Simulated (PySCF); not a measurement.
# Ionisation and electron attachment of nitrogen molecule

Parent: nitrogen molecule, `N#N` (N2). Coordinates in Å; atoms count from 1 in this order:
```
N    -0.5412    0.0485   -0.0702
N     0.5467   -0.0460    0.0419
```

Level of theory: PBE0-D3(BJ)/ma-def2-TZVP single points in PySCF, grid level 2; every species was optimised with PBE0-D3(BJ)/ma-def2-SVP. Thermal corrections: PBE0-D3(BJ)/ma-def2-SVP frequencies, unscaled, ideal gas at 298.15 K and 1 bar, quasi-RRHO entropy.

Frontier levels of the parent: HOMO -12.20 eV, LUMO -0.63 eV.

Oxidation to the radical cation:
- Vertical ionisation energy (electronic): 15.74 eV
- Adiabatic ionisation energy (with zero-point energy): 15.73 eV
- Adiabatic, electronic part: 15.74 eV
- Vertical gap at the product's structure: 15.72 eV
- ⟨S²⟩ of the product: 0.755
- Largest spin populations: N2 0.50, N1 0.50
- Largest changes of atomic charge: N2 0.50, N1 0.50
- Distances that move most (Å): N1–N2 1.098 → 1.109

Vertical electron affinity to the radical anion: -1.92 eV. The extra electron is not bound at this structure, the number hangs on the basis, and the ion was not relaxed.

Against the Active Thermochemical Tables (version 1.112): ionisation energy to the radical cation 15.58 (computed 15.73, error 0.15) eV.

Measured values (NIST Chemistry WebBook, evaluated or the median of agreeing entries): adiabatic ionisation energy 15.58 eV (computed 15.73, difference 0.15).

Run with `OMP_NUM_THREADS=1 python redox_run.py task.json out` on 1 thread of Arm Neoverse V1, a shared host. Structures, frequencies and single points: 8.9 s of wall time.
